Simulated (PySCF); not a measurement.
# 2-fluoroethanol: geometry, NMR shifts, spin-spin couplings, electronic excitations and core binding energies, part 1 of 2

Aim: predict the NMR shifts, spin-spin couplings, electronic excitations and core binding energies of 2-fluoroethanol (`OCCF`).

Programs: PySCF 2.14.0, with density-fitted response routines of our own. Each step states its level of theory. These are calculated values for one molecule in the gas phase, unless marked as measured. Atoms are numbered from 0 throughout.

**What was measured.**

NIST CCCBDB Release 22 (SRD 101), experimental dipoles reports, for the gas: dipole moment 1.47 D.

The results are compared with them further down.

## 1. The starting structure

9 atoms, charge 0, multiplicity 1; geometry from: MMFF94s.

Bonds of the start (Å): O0–C1 1.43, C1–C2 1.52, C2–F3 1.36, O0–H4 0.98, C1–H5 1.09, C1–H6 1.09, C2–H7 1.09, C2–H8 1.09.

## 2. Geometry optimisation at PBE0-D3(BJ)/def2-SVP

The job: settings as JSON, then the geometry in Å.

```
{"job": {"xc": "PBE0", "basis": "def2-SVP", "d3": "d3bj", "grid": 1, "kind": "geom"}, "charge": 0, "multiplicity": 1}
O     -1.580214     0.117879     0.153524
C     -0.343451    -0.588903     0.225538
C      0.768143     0.227854    -0.408554
F      0.961624     1.345382     0.349372
H     -1.417783     0.995938     0.547374
H     -0.468614    -1.541666    -0.296178
H     -0.128681    -0.785193     1.280110
H      1.708038    -0.329160    -0.435106
H      0.500938     0.557869    -1.416080
```

The run is started by

```sh
$ OMP_NUM_THREADS=1 python probes_run.py task.json out
```

One launch serves the whole session: the jobs run in the order shown.

The program printed:

```text
step   0  E = -253.80941417  max force = 0.023013
step   1  E = -253.80978680  max force = 0.011865
step   2  E = -253.81138932  max force = 0.005208
step   3  E = -253.81162645  max force = 0.001563
step   4  E = -253.81167317  max force = 0.001142
step   5  E = -253.81168861  max force = 0.000379
step   6  E = -253.81169199  max force = 0.000298
optimisation converged
```

It took 12 s on 1 thread, shared host.

The steps of the relaxation:

| step | energy from step 0 (eV) | largest force component (eV/Å) |
| --- | --- | --- |
| 0 | 0.0000 | 1.1834 |
| 1 | -0.0101 | 0.6101 |
| 2 | -0.0537 | 0.2678 |
| 3 | -0.0602 | 0.0804 |
| 4 | -0.0615 | 0.0587 |
| 5 | -0.0619 | 0.0195 |
| 6 | -0.0620 | 0.0153 |

Distances of close pairs at the start and the end, largest changes first:

| bond | before (Å) | after (Å) | change (Å) |
| --- | --- | --- | --- |
| O0–C1 | 1.426 | 1.396 | -0.030 |
| C2–F3 | 1.364 | 1.381 | +0.017 |
| C1–H6 | 1.094 | 1.110 | +0.016 |
| O0–H4 | 0.976 | 0.965 | -0.011 |
| C1–C2 | 1.518 | 1.507 | -0.011 |
| C2–H7 | 1.093 | 1.103 | +0.011 |
| C2–H8 | 1.093 | 1.103 | +0.010 |
| C1–H5 | 1.093 | 1.102 | +0.009 |

The final coordinates are the input of the step that follows.

| at the end point | value |
| --- | --- |
| point group (found at 0.08 Å tolerance) | C1 |
| rotational constants (GHz, main isotopes) | 15.795, 5.650, 4.659 |
| dipole moment (D) | 1.39 |

## 3. NMR shieldings: PBE0/pcSseg-1

The job: settings as JSON, then the geometry in Å.

```
{"job": {"kind": "nmr", "xc": "PBE0", "basis": "pcSseg-1"}, "charge": 0, "multiplicity": 1}
O     -1.352249     0.826329    -0.003498
C     -0.576882    -0.299724     0.281144
C      0.787726    -0.206536    -0.352338
F      1.419146     0.919833     0.136590
H     -0.825379     1.593330     0.250984
H     -1.101171    -1.183483    -0.117653
H     -0.455534    -0.458268     1.372583
H      1.404934    -1.091405    -0.121015
H      0.699410    -0.100077    -1.446784
```

With the program's defaults for keys left out, this is: GIAO PBE0/pcSseg-1 NMR shielding, non-relativistic, gas phase.

The program printed:

```text
coarse grid: 7448 points
cycle   1  E = -253.8551813032  dE =  3.738e-01  |g| = 6.970e-01  |ddm| = 2.371e+00
cycle   2  E = -253.7746038634  dE =  8.058e-02  |g| = 9.935e-01  |ddm| = 1.064e+00
cycle   3  E = -253.9366855079  dE = -1.621e-01  |g| = 5.408e-02  |ddm| = 6.755e-01
cycle   4  E = -253.9372037493  dE = -5.182e-04  |g| = 2.010e-02  |ddm| = 4.527e-02
cycle   5  E = -253.9372952115  dE = -9.146e-05  |g| = 5.050e-03  |ddm| = 1.746e-02
cycle   6  E = -253.9373004682  dE = -5.257e-06  |g| = 7.278e-04  |ddm| = 3.910e-03
final grid: 72088 points
cycle   7  E = -253.9775290545  dE = -2.122e-05  |g| = 8.616e-03  |ddm| = 1.521e-02
cycle   8  E = -253.9775166901  dE =  1.236e-05  |g| = 1.212e-02  |ddm| = 1.135e-02
cycle   9  E = -253.9775433598  dE = -2.667e-05  |g| = 7.826e-04  |ddm| = 6.588e-03
cycle  10  E = -253.9775434748  dE = -1.150e-07  |g| = 1.406e-04  |ddm| = 6.613e-04
cycle  11  E = -253.9775434786  dE = -3.763e-09  |g| = 1.881e-05  |ddm| = 9.817e-05
cycle  12  E = -253.9775434786  dE = -5.753e-11  |g| = 8.572e-06  |ddm| = 1.722e-05
converged SCF energy = -253.9775434786

GIAO shielding tensors (ppm)
atom      isotropic    diamagn.    paramagn.     s11        s22        s33       span
  0 O      312.580     388.204     -75.625    285.931    321.862    329.946     44.015
  1 C      120.583     244.041    -123.457    102.159    109.204    150.388     48.229
  2 C       97.947     243.570    -145.622     68.006     82.587    143.248     75.242
  3 F      430.940     473.250     -42.310    385.919    437.736    469.164     83.245
  4 H       30.133      31.916      -1.783     20.344     28.978     41.076     20.732
  5 H       27.922      28.612      -0.690     24.148     26.939     32.677      8.529
  6 H       27.240      28.881      -1.641     22.786     26.148     32.785      9.999
  7 H       26.918      28.547      -1.629     23.240     26.538     30.976      7.736
  8 H       26.742      28.533      -1.790     22.601     25.982     31.644      9.043
```

It took 4.3 s on 1 thread, shared host.

The references, computed at this level on geometries of the same kind, shield at (ppm): 1H TMS 31.27, 13C TMS 184.4, 19F CFCl3 177.2, 17O H2O 334.6. Their shielding less the atom's gives the shift. The references are single molecules in the gas phase, so shifts against H2O, NH3, PH3, H3PO4 or CFCl3 are not on the usual liquid scales and can be off by tens of ppm. Atoms listed in one row are averaged.

| atoms | environment | σ (ppm) | δ (ppm) | δ scaled to CDCl3 |
| --- | --- | --- | --- | --- |
| C2 | sp3 CH2 bonded to F | 97.9 | 86.5 | 83.4 |
| C1 | sp3 CH2 bonded to O | 120.6 | 63.8 | 61.5 |
| H7, H8 | hydrogen on an sp3 CH2 bonded to F | 26.83 | 4.44 | 4.42 |
| H5, H6 | hydrogen on an sp3 CH2 bonded to O | 27.58 | 3.69 | 3.71 |
| H4 | hydrogen on an alcohol oxygen | 30.13 | 1.13 | – |
| O0 | alcohol oxygen | 312.6 | 22.0 | – |
| F3 | fluorine on an sp3 carbon | 430.9 | -253.7 | – |

The scaled column applies a straight-line fit of computed shieldings to shifts measured in CDCl3, and one for carbons that bear F (root-mean-square error 0.21 ppm for H, 2.0 ppm for C).

Charges from the same density, by scheme (e):

| atoms | Mulliken | IAO | Hirshfeld | ESP fit |
| --- | --- | --- | --- | --- |
| O0 | -0.45 | -0.54 | -0.23 | -0.62 |
| C1 | 0.01 | -0.06 | -0.01 | 0.21 |
| C2 | 0.11 | 0.02 | 0.02 | 0.02 |
| F3 | -0.35 | -0.33 | -0.12 | -0.24 |

Mayer bond orders: O0–C1 0.96, C1–C2 1.04, C2–F3 0.87.

## 4. J couplings: B3LYP/pcJ-1

The job, as its differences from that of step 3:

```diff
@@ -1,2 +1,2 @@
-{"job": {"kind": "nmr", "xc": "PBE0", "basis": "pcSseg-1"}, "charge": 0, "multiplicity": 1}
+{"job": {"kind": "j", "xc": "B3LYP", "basis": "pcJ-1"}, "charge": 0, "multiplicity": 1}
 O     -1.352249     0.826329    -0.003498
```

Level: B3LYP/pcJ-1 indirect spin-spin coupling, non-relativistic, gas phase.

The program printed:

```text
coarse grid: 7448 points
cycle   1  E = -254.1449554694  dE =  3.467e-01  |g| = 7.677e-01  |ddm| = 2.139e+00
cycle   2  E = -254.0130931542  dE =  1.319e-01  |g| = 1.188e+00  |ddm| = 1.297e+00
cycle   3  E = -254.2400054372  dE = -2.269e-01  |g| = 6.945e-02  |ddm| = 8.657e-01
cycle   4  E = -254.2407841751  dE = -7.787e-04  |g| = 3.092e-02  |ddm| = 6.069e-02
cycle   5  E = -254.2409917898  dE = -2.076e-04  |g| = 6.661e-03  |ddm| = 2.456e-02
cycle   6  E = -254.2410002541  dE = -8.464e-06  |g| = 8.556e-04  |ddm| = 5.011e-03
final grid: 72088 points
cycle   7  E = -254.2842279992  dE = -1.143e-04  |g| = 6.007e-03  |ddm| = 1.329e-02
cycle   8  E = -254.2842219597  dE =  6.040e-06  |g| = 8.263e-03  |ddm| = 7.636e-03
cycle   9  E = -254.2842344310  dE = -1.247e-05  |g| = 8.270e-04  |ddm| = 4.549e-03
cycle  10  E = -254.2842344981  dE = -6.714e-08  |g| = 4.617e-04  |ddm| = 8.325e-04
cycle  11  E = -254.2842345379  dE = -3.976e-08  |g| = 2.297e-05  |ddm| = 3.160e-04
cycle  12  E = -254.2842345379  dE = -5.559e-11  |g| = 1.438e-05  |ddm| = 2.262e-05
converged SCF energy = -254.2842345379

Indirect spin-spin couplings (Hz)
  i      j    bonds     total        FC       PSO       DSO        SD
  0 O    1 C    1     19.463    21.684    -0.491    -0.100    -1.630
  0 O    2 C    2     -1.347    -1.461     0.170     0.009    -0.064
  0 O    3 F    3      4.968     2.806     2.086     0.055     0.021
  0 O    4 H    1    -72.062   -59.734   -11.767    -0.354    -0.207
  0 O    5 H    2    -13.475   -12.960    -0.771     0.135     0.121
  0 O    6 H    2     -3.133    -2.844    -0.690     0.200     0.200
  0 O    7 H    3     -2.709    -2.854    -0.162     0.309    -0.002
  0 O    8 H    3     -1.396    -1.332    -0.122     0.038     0.019
  1 C    2 C    1     41.438    41.192    -1.184     0.254     1.177
  1 C    3 F    2     19.833    18.595    -0.157    -0.034     1.429
  1 C    4 H    2     -3.289    -3.419     0.577    -0.474     0.027
  1 C    5 H    1    145.281   144.101     0.133     0.957     0.090
  1 C    6 H    1    144.912   143.725     0.112     0.997     0.078
  1 C    7 H    2      3.693     3.775    -0.030    -0.108     0.056
  1 C    8 H    2     -3.606    -3.515    -0.037    -0.103     0.049
  2 C    3 F    1   -223.285  -275.021    28.686     0.687    22.363
  2 C    4 H    3      2.283     2.457    -0.172     0.050    -0.052
  2 C    5 H    2      4.647     4.624    -0.028    -0.050     0.101
  2 C    6 H    2     -4.090    -3.950    -0.121    -0.068     0.049
  2 C    7 H    1    151.482   150.669    -0.318     0.975     0.156
  2 C    8 H    1    156.278   155.483    -0.383     1.009     0.169
  3 F    4 H    4     -1.699    -1.964    -1.192     1.820    -0.363
  3 F    5 H    3     40.168    41.381     1.209    -2.193    -0.229
  3 F    6 H    3     17.807    16.319     2.184    -0.307    -0.389
  3 F    7 H    2     53.060    46.852    10.690    -1.368    -3.114
  3 F    8 H    2     57.378    51.591    10.387    -1.264    -3.337
  4 H    5 H    3     16.921    16.990     4.445    -4.539     0.026
  4 H    6 H    3      0.438     0.585     0.931    -1.120     0.042
  4 H    7 H    4     -0.875    -0.630     1.918    -2.146    -0.017
  4 H    8 H    4     -0.482    -0.283     0.382    -0.594     0.012
  5 H    6 H    2    -13.984   -14.374     2.040    -1.992     0.343
  5 H    7 H    3      0.728     0.691     0.362    -0.424     0.099
  5 H    8 H    3      2.681     2.606     0.308    -0.346     0.113
  6 H    7 H    3      2.808     2.728     0.194    -0.237     0.124
  6 H    8 H    3     12.461    12.615     2.757    -2.921     0.010
  7 H    8 H    2     -9.983   -10.342     2.215    -2.194     0.338
```

Run time: 20 s. Hardware: 1 thread, shared host.

A choice of the couplings up to four bonds, sorted by the number of bonds, with means over like pairs; isotopes 13C, 19F, 1H, 17O:

| pair | bonds | J (Hz) | Fermi contact (Hz) | dihedral (°) |
| --- | --- | --- | --- | --- |
| C2–F3 | 1 | -223.3 | -275.0 | – |
| C2–H7 | 1 | 153.9 | 153.1 | – |
| C1–H5 | 1 | 145.1 | 143.9 | – |
| O0–H4 | 1 | -72.1 | -59.7 | – |
| C1–C2 | 1 | 41.4 | 41.2 | – |
| O0–C1 | 1 | 19.5 | 21.7 | – |
| F3–H7 | 2 | 55.2 | 49.2 | – |
| C1–F3 | 2 | 19.8 | 18.6 | – |
| H5–H6 | 2 | -14.0 | -14.4 | – |
| H7–H8 | 2 | -10.0 | -10.3 | – |
| O0–H5 | 2 | -8.3 | -7.9 | – |
| C1–H4 | 2 | -3.3 | -3.4 | – |
| O0–C2 | 2 | -1.3 | -1.5 | – |
| F3–H5 | 3 | 29.0 | 28.9 | – |
| H4–H5 | 3 | 8.7 | 8.8 | – |
| H5–H7 | 3 | 6.6 | 6.7 | – |
| O0–F3 | 3 | 5.0 | 2.8 | 60 |
| H5–H8 | 3 | 2.7 | 2.7 | 61 |
| C2–H4 | 3 | 2.3 | 2.5 | -53 |
| O0–H7 | 3 | -2.1 | -2.1 | – |
| F3–H4 | 4 | -1.7 | -2.0 | – |

Where two rows join the same classes of atoms, they are the two kinds of pair (J and J′ of an AA′XX′ pattern), each a mean over its own pairs alone.

Quadrupole couplings from the field gradients of the same density:

| atom | isotope | eQq/h (MHz) | η |
| --- | --- | --- | --- |
| O0 | 17O | 11.7 | 0.89 |

Joined with the shifts from before (PBE0/pcSseg-1, scaled to CDCl3 for protons on carbon, raw for the others), the couplings predict the line list below for 300 MHz. H–H couplings in it are scaled by factors fitted to measured ones, so they differ from the table.

1H NMR δ 4.42 (dt, J = 55.2, 5.1 Hz, 2H), 3.71 (m, 2H), 1.13 (br s, 1H). The letters are first-order; like nuclei with unlike couplings give more lines.

## 5. Excited states and response: PBE0/def2-SVPD

The job, as its differences from that of step 4:

```diff
@@ -1,2 +1,2 @@
-{"job": {"kind": "j", "xc": "B3LYP", "basis": "pcJ-1"}, "charge": 0, "multiplicity": 1}
+{"job": {"kind": "uv", "xc": "PBE0", "basis": "def2-SVPD", "ip": true}, "charge": 0, "multiplicity": 1}
 O     -1.352249     0.826329    -0.003498
```

Method: TDDFT PBE0/def2-SVPD, vertical, gas phase, core orbitals frozen in the response.

The program printed:

```text
coarse grid: 7448 points
cycle   1  E = -253.7181720515  dE =  3.363e-01  |g| = 6.424e-01  |ddm| = 3.255e+00
cycle   2  E = -253.6227276099  dE =  9.544e-02  |g| = 9.750e-01  |ddm| = 1.251e+00
cycle   3  E = -253.7933353939  dE = -1.706e-01  |g| = 5.003e-02  |ddm| = 7.521e-01
cycle   4  E = -253.7937810557  dE = -4.457e-04  |g| = 1.707e-02  |ddm| = 6.339e-02
cycle   5  E = -253.7938339524  dE = -5.290e-05  |g| = 6.776e-03  |ddm| = 1.968e-02
cycle   6  E = -253.7938416577  dE = -7.705e-06  |g| = 1.534e-03  |ddm| = 6.367e-03
final grid: 72088 points
cycle   7  E = -253.8338211131  dE = -2.151e-05  |g| = 8.102e-03  |ddm| = 5.388e-02
cycle   8  E = -253.8338078651  dE =  1.325e-05  |g| = 1.174e-02  |ddm| = 1.554e-02
cycle   9  E = -253.8338339950  dE = -2.613e-05  |g| = 7.212e-04  |ddm| = 9.044e-03
cycle  10  E = -253.8338341078  dE = -1.128e-07  |g| = 1.430e-04  |ddm| = 8.062e-04
cycle  11  E = -253.8338341123  dE = -4.474e-09  |g| = 1.807e-05  |ddm| = 1.622e-04
cycle  12  E = -253.8338341124  dE = -6.247e-11  |g| = 7.054e-06  |ddm| = 3.288e-05
converged SCF energy = -253.8338341124

Static polarisability (au): isotropic 32.993, principal 31.110 33.246 34.625

Singlet excitations
state   eV       nm        f      main configurations
  1   7.4427    166.6   0.01312   H->L 0.86, H->L+1 0.12
  2   8.0707    153.6   0.01624   H->L+1 0.87, H->L 0.11
  3   8.6375    143.5   0.06075   H->L+2 0.95
  4   8.9252    138.9   0.01729   H-1->L 0.92
  5   9.1007    136.2   0.03702   H->L+3 0.91
  6   9.2639    133.8   0.00751   H->L+4 0.80
  7   9.3844    132.1   0.02076   H-2->L 0.70, H->L+4 0.11, H-1->L+1 0.09
  8   9.4808    130.8   0.03410   H-1->L+1 0.83, H-2->L 0.09
  9   9.8452    125.9   0.01886   H->L+5 0.64, H-2->L+1 0.31
 10   9.9036    125.2   0.02363   H-2->L+1 0.60, H->L+5 0.27

Triplet excitations (Tamm-Dancoff, eV): 7.1050 7.8577 8.3416 8.6106
Vertical ionisation energy (delta-SCF) = 10.7920 eV
```

Wall time 17 s (1 thread, shared host).

Frontier orbitals and where they lie:

| orbital | eV | atoms |
| --- | --- | --- |
| HOMO−3 | -11.08 | F3 49 %, O0 27 %, C1 8 % |
| HOMO−2 | -10.10 | F3 42 %, C2 22 %, H8 13 % |
| HOMO−1 | -9.64 | O0 33 %, C1 19 %, C2 12 % |
| HOMO | -8.22 | O0 61 %, C1 14 %, C2 9 % |
| LUMO | 0.67 | C2 22 %, C1 19 %, O0 16 % |
| LUMO+1 | 1.13 | O0 22 %, H7 14 %, H5 14 % |
| LUMO+2 | 1.63 | H6 19 %, H8 18 %, O0 15 % |

With each of the 10 states as a Gaussian band of 0.4 eV half-width at 1/e, the curve within the window shown has maxima at 135 nm (ε 4,100) L/(mol cm). Beyond the last state computed it falls off for lack of states. The curve at chosen wavelengths:

```json
{"nm": "122", "ε (L/mol/cm)": "955"}
{"nm": "124", "ε (L/mol/cm)": "1728"}
{"nm": "127", "ε (L/mol/cm)": "2791"}
{"nm": "129", "ε (L/mol/cm)": "3322"}
{"nm": "131", "ε (L/mol/cm)": "3739"}
{"nm": "134", "ε (L/mol/cm)": "4077"}
{"nm": "136", "ε (L/mol/cm)": "4102"}
{"nm": "139", "ε (L/mol/cm)": "4009"}
{"nm": "141", "ε (L/mol/cm)": "3887"}
{"nm": "143", "ε (L/mol/cm)": "3633"}
{"nm": "146", "ε (L/mol/cm)": "2901"}
{"nm": "148", "ε (L/mol/cm)": "2292"}
{"nm": "150", "ε (L/mol/cm)": "1743"}
{"nm": "153", "ε (L/mol/cm)": "1179"}
{"nm": "155", "ε (L/mol/cm)": "953"}
{"nm": "157", "ε (L/mol/cm)": "801"}
{"nm": "160", "ε (L/mol/cm)": "670"}
{"nm": "162", "ε (L/mol/cm)": "634"}
{"nm": "164", "ε (L/mol/cm)": "621"}
{"nm": "167", "ε (L/mol/cm)": "589"}
{"nm": "169", "ε (L/mol/cm)": "535"}
{"nm": "172", "ε (L/mol/cm)": "407"}
{"nm": "174", "ε (L/mol/cm)": "309"}
{"nm": "176", "ε (L/mol/cm)": "218"}
{"nm": "179", "ε (L/mol/cm)": "114"}
{"nm": "181", "ε (L/mol/cm)": "68"}
```

Further results of this job:

| property | computed | measured |
| --- | --- | --- |
| dipole moment (D) | 1.57 | 1.47 |
| polarisability (Å³) | 4.89 | – |
| HOMO–LUMO gap (eV) | 8.89 | – |
| −ε(HOMO) (eV) | 8.22 | – |

Measured: gas; NIST CCCBDB Release 22 (SRD 101), experimental dipoles.

## 6. Shielding tensors: HF/pcSseg-2

The job, as its differences from that of step 5:

```diff
@@ -1,2 +1,2 @@
-{"job": {"kind": "uv", "xc": "PBE0", "basis": "def2-SVPD", "ip": true}, "charge": 0, "multiplicity": 1}
+{"job": {"kind": "nmr", "xc": "HF", "basis": "pcSseg-2", "pop": false}, "charge": 0, "multiplicity": 1}
 O     -1.352249     0.826329    -0.003498
```

Level: GIAO HF/pcSseg-2 NMR shielding, non-relativistic, gas phase.

The program printed:

```text
final grid: 72088 points
cycle   1  E = -252.9312444749  dE =  5.068e-01  |g| = 6.987e-01  |ddm| = 1.822e+00
cycle   2  E = -253.0044527917  dE = -7.321e-02  |g| = 4.248e-01  |ddm| = 5.250e-01
cycle   3  E = -253.0332376927  dE = -2.878e-02  |g| = 5.642e-02  |ddm| = 1.880e-01
cycle   4  E = -253.0341408827  dE = -9.032e-04  |g| = 1.386e-02  |ddm| = 5.320e-02
cycle   5  E = -253.0342007083  dE = -5.983e-05  |g| = 3.376e-03  |ddm| = 1.535e-02
cycle   6  E = -253.0342052210  dE = -4.513e-06  |g| = 9.674e-04  |ddm| = 3.925e-03
cycle   7  E = -253.0342057271  dE = -5.061e-07  |g| = 2.522e-04  |ddm| = 1.495e-03
cycle   8  E = -253.0342057633  dE = -3.621e-08  |g| = 7.195e-05  |ddm| = 3.826e-04
cycle   9  E = -253.0342057650  dE = -1.698e-09  |g| = 2.076e-05  |ddm| = 6.932e-05
cycle  10  E = -253.0342057651  dE = -1.377e-10  |g| = 5.904e-06  |ddm| = 2.574e-05
converged SCF energy = -253.0342057651

GIAO shielding tensors (ppm)
atom      isotropic    diamagn.    paramagn.     s11        s22        s33       span
  0 O      324.059     381.699     -57.639    298.686    326.303    347.189     48.504
  1 C      131.874     234.984    -103.110    115.263    121.594    158.765     43.502
  2 C      110.334     235.212    -124.877     82.451     96.758    151.794     69.343
  3 F      456.116     468.113     -11.997    415.321    460.207    492.820     77.498
  4 H       29.937      30.985      -1.047     19.778     27.827     42.207     22.429
  5 H       28.562      28.594      -0.032     24.667     27.502     33.518      8.851
  6 H       28.076      29.100      -1.024     23.608     27.176     33.444      9.837
  7 H       27.637      28.727      -1.090     24.004     27.192     31.714      7.710
  8 H       27.428      29.024      -1.596     23.539     26.835     31.910      8.371
```

Wall time 7.3 s (1 thread, shared host).

This run: δ C2 81.1, C1 59.6, O0 2.3, F3 -210.8, H7 4.15, H5 3.36 ppm (means over like atoms).

(Continued in part 2 of 2.)
